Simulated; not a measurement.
Li$_{2}$O (anti-fluorite, Fm-3m) is relaxed with the unnamed program at the PBEsol level (PAW). What lattice parameters of the conventional cell result?

a = 4.580 Å.

Is it a metal or does it have a gap at this level?

A gap of 4.88 eV, indirect.

Measured, for comparison: gap (eV) 8.00 [temperature not stated; as given in arXiv:1807.05623] against 4.88; a (Å) 4.573 [0 K or low temperature; as given in Alok Shukla, Michael Dolg, Peter Fulde et al., The Journal of Chemical Physics (1998), arXiv:cond-mat/9803380] against 4.580. The calculation is for a static lattice.

The cell was relaxed with PBEsol under the symmetry of its start.

Potentials: the later of the program's two PAW sets.
